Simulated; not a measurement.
In PBEsol (plane waves, PAW), Os in the hcp (Mg type) structure (P6_3/mmc) relaxes to a = 2.729 Å, c = 4.310 Å. Os has 12 nearest neighbours from 2.67 Å (anticuboctahedral).

Electronic character: metallic (no gap). Gap from PBEsol with spin–orbit coupling: none (metallic).

An equation-of-state fit gives a bulk modulus of 431 GPa. The relaxed-ion elastic constants in GPa are C11 = 792, C12 = 241, C13 = 235, C33 = 888, C44 = 276. The elastic constants imply a Debye temperature near 484 K. The highest mode at Γ lies at 221 cm^-1.

Measured, for comparison: V (Å³/atom) 13.85 [static lattice; 0 K; as given in K. Lejaeghere, V. Van Speybroeck, G. Van Oost et al., Critical reviews in solid state and materials sciences (2013), arXiv:1204.2733] against 13.89; B₀ (GPa) 425 [static lattice; 0 K; as given in Vázquez-Parga, Fernández-Martínez, Viñes, J. Chem. Theory Comput. (2023), doi:10.1021/acs.jctc.3c00612] against 431; C11 (GPa) 763 [0 K or low temperature; 0 K; as given in Zhong-Li Liu, Ya-Dong Wei, Xiao-Dong Xu et al., Computational Materials Science (2023), arXiv:2002.00005] against 792. The calculation is for a static lattice.

Symmetry was held in the PBEsol relaxation; of distortions, only those at the zone centre were tested. The run is not spin-polarised. As this level gives no gap, shear constants depend on the k-mesh and smearing (Fermi–Dirac, 0.1 eV here). As this level gives no gap, phonon frequencies hold no LO–TO term and depend on the k-mesh and smearing (Fermi–Dirac, 0.1 eV here). Axis ratios of metals converge slowly with the k-mesh, so a and c are less sure than the volume. Scalar-relativistic: spin–orbit coupling is off unless named, which matters more the heavier the elements.

Potentials: the earlier of the program's two PAW sets. The files were generated under PBE; for other functionals the program regenerates the frozen cores, and for LDA and PBEsol the local potential too.
